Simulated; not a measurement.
Problem. GdN (rock salt, Fm-3m) is relaxed with r²SCAN (plane waves, PAW). What lattice parameters of the conventional cell result?

Solution. a = 4.974 Å.

These are the values of the symmetrised cell.

Problem. Is it a metal or does it have a gap at this level?

Solution. No gap at this level.

Measured, for comparison: a (Å) 4.974 [temperature not stated; as given in F. Natali, B.J. Ruck, N.O.V. Plank et al., Progress in Materials Science (2013), arXiv:1208.2410] against 4.974. The calculation is for a static lattice.

The cell was relaxed with r²SCAN under the symmetry of its start. Magnetic state: ferromagnetic, chosen from 3 collinear starts compared on coarse meshes (ties went to the first, and starts can fall back to one state), not a proven ground state. Caveat: open 4f shells can settle in a state that is not the lowest. Other orbital occupations within this spin state were not tried. No Hubbard U is applied. A small band overlap can be real or an error of a semilocal functional. Spin–orbit coupling is left out wherever it is not named.

Potentials: the later of the program's two PAW sets.
